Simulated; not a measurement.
# CH4O (triplet): one geometry, many settings at distance O1–H3 along a hydrogen transfer = 0.960 Å

Aim: run CH4O (triplet) at one geometry under a spread of methods and options, and see what each costs and gives.

Method: the settings change from run to run; program: unnamed code, Gaussian basis.

9 further runs of the same task are left out: 7 that didn't finish, 2 set aside as unsound or not needed.

**1. The geometry**

The geometry derives from fragments relaxed apart (PBE0/def2-TZVP) and kept rigid, so it is no stationary point. A hydrogen atom is moved between rigid fragments.

6 atoms, charge 0, spin multiplicity 3.

Atoms are counted from 1 here; the program's logs count them from 0.

Bond lengths: O1–H2 0.960 Å, O1–H3 0.960 Å, C4–H5 1.079 Å, C4–H6 1.079 Å. Angles: H2–O1–H3 105.1°, H5–C4–H6 134.8°.

Geometry (Å):

```
O    -1.0723   -0.0291    0.0000
H    -1.3216    0.8974    0.0000
H    -0.1128   -0.0291    0.0000
C     1.2667   -0.0291    0.0000
H     1.6811   -0.0291    0.9962
H     1.6811   -0.0291   -0.9962
```

**2. MP2 on UHF/6-31G**

in.yaml reads:

```yaml
crystal:
  periodic: [false, false, false]
  atoms:
    - {symbol: O, position_ang: [-1.072333, -0.029147, 0.000000]}
    - {symbol: H, position_ang: [-1.321643, 0.897428, 0.000000]}
    - {symbol: H, position_ang: [-0.112804, -0.029147, 0.000000]}
    - {symbol: C, position_ang: [1.266667, -0.029147, 0.000000]}
    - {symbol: H, position_ang: [1.681135, -0.029147, 0.996161]}
    - {symbol: H, position_ang: [1.681135, -0.029147, -0.996161]}
basis:
  gaussian: {orbitals: 6-31G}
magnetization: {spin_polarized: true, initial_magnetization: 2}
correlation: {method: mp2, electrons: all}
output: {forces: true}
```

Run with:

```sh
$ dft run in.yaml --threads 1 --pin off --events-out ev --progress --plain --max-ram 2393MiB
```

Log:

```text
Functional definition: HF
  name "HF"
  cite "Fock, Z. Phys. 61, 126 (1930) doi:10.1007/BF01340294"
  parent pbe
  exchange = exact_x
  correlation = 0
330 factors; integrals over basis functions are off by at most 2.9e-4 eV
mean field evaluation 1: about -3123.2649 eV, gradient 2.2e1 eV
mean field evaluation 2: about -3123.2667 eV, gradient 2.2e1 eV
mean field evaluation 4: about -3125.4701 eV, gradient 2.5e0 eV
mean field evaluation 8: about -3125.5505 eV, gradient 1.3e-3 eV
mean field -3125.55045062 eV, -114.8618604860 hartree, gradient 3.0e-6 eV, S^2 2.026460; 0 other end points of the search recorded, 0 dependent functions left out
reference -3125.55045062 eV, -114.8618604860 hartree; 10, 8 occupied and 16, 18 virtual orbitals, 330 factors
second order -5.13044046 eV of doubles, -0.00000000 eV of singles
the calculation of the forces begins
mean field evaluation 16: about -3125.5505 eV, gradient 3.0e-6 eV
Total energy: -3130.68089108 eV, -115.0504006954 hartree
Atom 0 at    -1.072333    -0.029147     0.000000 Å, force    -3.327963    -0.384415     0.000000 eV/Å
Atom 1 at    -1.321643     0.897428     0.000000 Å, force    -0.710393     0.936329    -0.000000 eV/Å
Atom 2 at    -0.112804    -0.029147     0.000000 Å, force     1.246277    -0.644309     0.000000 eV/Å
Atom 3 at     1.266667    -0.029147     0.000000 Å, force     2.218137     0.147107     0.000000 eV/Å
Atom 4 at     1.681135    -0.029147     0.996161 Å, force     0.286971    -0.027356    -0.013349 eV/Å
Atom 5 at     1.681135    -0.029147    -0.996161 Å, force     0.286971    -0.027356     0.013349 eV/Å
Dipole moment:     0.421023     0.399926    -0.000000 e Å
```

Wall time 0.24 s (1 thread of Intel Xeon Platinum 8488C, shared host).

From the report: ⟨S²⟩ of the determinant 2.026 (pure triplet: 2.00).

**3. MRCISD+Q(relaxed)(4,4)/6-31G**

Changes to in.yaml since step 2:

```diff
@@ -11,4 +11,4 @@
   gaussian: {orbitals: 6-31G}
-magnetization: {spin_polarized: true, initial_magnetization: 2}
-correlation: {method: mp2, electrons: all}
-output: {forces: true}
+magnetization: {spin_polarized: false, initial_magnetization: 2}
+correlation: {method: fic_mrcisd_q_relaxed, electrons: valence, active_space: {window: {electrons: 4, orbitals: 4}}}
+scf: {lower_state_search: light}
```

Launched as before.

Log:

```text
Functional definition: HF
  name "HF"
  cite "Fock, Z. Phys. 61, 126 (1930) doi:10.1007/BF01340294"
  parent pbe
  exchange = exact_x
  correlation = 0
330 factors; integrals over basis functions are off by at most 2.9e-4 eV
mean field evaluation 1: about -3123.1146 eV, gradient 3.0e1 eV
mean field evaluation 2: about -3123.1153 eV, gradient 3.0e1 eV
mean field evaluation 4: about -3125.2725 eV, gradient 3.1e0 eV
mean field evaluation 8: about -3125.3287 eV, gradient 1.0e-3 eV
mean field -3125.32869486 eV, -114.8537111122 hartree, gradient 2.7e-6 eV, S^2 2.000000; 0 other end points of the search recorded, 0 dependent functions left out
reference -3125.32869486 eV, -114.8537111122 hartree; 10, 8 occupied and 16, 18 virtual orbitals, 330 factors
state -3125.93405509 eV, -114.8759576903 hartree
contracted CI cycle   1: correlation 0.00000000 eV, 0.0000000000 hartree, residual 2.04e1 eV
contracted CI cycle   2: correlation -4.70175954 eV, -0.1727864762 hartree, residual 4.06e0 eV
contracted CI cycle   3: correlation -4.92480929 eV, -0.1809834034 hartree, residual 1.22e0 eV
contracted CI cycle   4: correlation -4.94734288 eV, -0.1818114973 hartree, residual 3.82e-1 eV
contracted CI cycle   5: correlation -4.94997745 eV, -0.1819083162 hartree, residual 1.38e-1 eV
contracted CI cycle   6: correlation -4.95039242 eV, -0.1819235661 hartree, residual 6.93e-2 eV
contracted CI cycle   7: correlation -4.95048254 eV, -0.1819268779 hartree, residual 2.70e-2 eV
contracted CI cycle   8: correlation -4.95049581 eV, -0.1819273656 hartree, residual 1.06e-2 eV
contracted CI cycle   9: correlation -4.95049783 eV, -0.1819274396 hartree, residual 4.40e-3 eV
contracted CI cycle  10: correlation -4.95049817 eV, -0.1819274521 hartree, residual 1.83e-3 eV
state -3125.93405509 eV, -114.8759576903 hartree; corrected -3131.24102078 eV, -115.0709850823 hartree
Total energy: -3131.24102078 eV, -115.0709850823 hartree
```

Run time: 0.51 s. Hardware: 1 thread of Intel Xeon Platinum 8488C, shared host.

From the report: 36 determinants; active occupations 1.98, 1.00, 1.00, 0.02.

**4. MP2 on UHF/cc-pVDZ**

Changes to in.yaml since step 3:

```diff
@@ -10,5 +10,5 @@
 basis:
-  gaussian: {orbitals: 6-31G}
-magnetization: {spin_polarized: false, initial_magnetization: 2}
-correlation: {method: fic_mrcisd_q_relaxed, electrons: valence, active_space: {window: {electrons: 4, orbitals: 4}}}
-scf: {lower_state_search: light}
+  gaussian: {orbitals: cc-pVDZ}
+magnetization: {spin_polarized: true, initial_magnetization: 2}
+correlation: {method: mp2, electrons: valence}
+output: {forces: true}
```

Same command.

Log:

```text
Functional definition: HF
  name "HF"
  cite "Fock, Z. Phys. 61, 126 (1930) doi:10.1007/BF01340294"
  parent pbe
  exchange = exact_x
  correlation = 0
432 factors; integrals over basis functions are off by at most 1.4e-3 eV
mean field evaluation 1: about -3124.7073 eV, gradient 2.2e1 eV
mean field evaluation 2: about -3124.7436 eV, gradient 2.2e1 eV
mean field evaluation 4: about -3126.9946 eV, gradient 2.7e0 eV
mean field evaluation 8: about -3127.0832 eV, gradient 3.6e-1 eV
mean field evaluation 16: about -3127.0858 eV, gradient 2.7e-6 eV
mean field -3127.08577286 eV, -114.9182825377 hartree, gradient 2.7e-6 eV, S^2 2.023984; 0 other end points of the search recorded, 0 dependent functions left out
2 core orbitals not correlated: weight in the atoms' cores, before any rotation towards them, 1.000 or more for the frozen orbitals, at most 0.000 for the correlated occupied ones
reference -3127.08577286 eV, -114.9182825377 hartree; 8, 6 occupied and 38, 40 virtual orbitals, 432 factors
second order -8.33085162 eV of doubles, -0.00000000 eV of singles
the calculation of the forces begins
Total energy: -3135.41662448 eV, -115.2244356879 hartree
Atom 0 at    -1.072333    -0.029147     0.000000 Å, force    -3.362221    -0.522693    -0.000000 eV/Å
Atom 1 at    -1.321643     0.897428     0.000000 Å, force     0.151623     0.402873     0.000000 eV/Å
Atom 2 at    -0.112804    -0.029147     0.000000 Å, force     0.678139     0.014120     0.000000 eV/Å
Atom 3 at     1.266667    -0.029147     0.000000 Å, force     1.787595     0.153587    -0.000000 eV/Å
Atom 4 at     1.681135    -0.029147     0.996161 Å, force     0.372433    -0.023944     0.287483 eV/Å
Atom 5 at     1.681135    -0.029147    -0.996161 Å, force     0.372433    -0.023944    -0.287483 eV/Å
Dipole moment:     0.349050     0.311875     0.000000 e Å
```

Run time: 0.48 s. Hardware: 1 thread of Intel Xeon Platinum 8488C, shared host.

From the report: ⟨S²⟩ of the determinant 2.024 (pure triplet: 2.00).

**5. The runs in one table**

Where basis and cores are those of an earlier UCCSDT(Q)/cc-pVDZ run (-3136.4102 eV), and the state is the same kind, the miss against it is given.

```tsv
level	correlated	functions	energy (eV)	from UCCSDT(Q) (meV)	time
MP2 on UHF/6-31G	all	26	-3130.6809		0.24 s
MRCISD+Q(relaxed)(4,4)/6-31G	valence	26	-3131.2410		0.51 s
MP2 on UHF/cc-pVDZ	valence	48	-3135.4166	993.5	0.48 s
```

**6. Outcome**

| quantity | value |
| --- | --- |
| runs | 3 |
| quickest | MP2 on UHF/6-31G, 0.24 s |
| slowest | MRCISD+Q(relaxed)(4,4)/6-31G, 0.51 s |

In words: Total energies in different bases, with other cores or another treatment of relativity can't be set against each other. MRCISD+Q(relaxed)(4,4)/6-31G took 2 times as long as MP2 on UHF/6-31G; the jobs differ in more than the method.
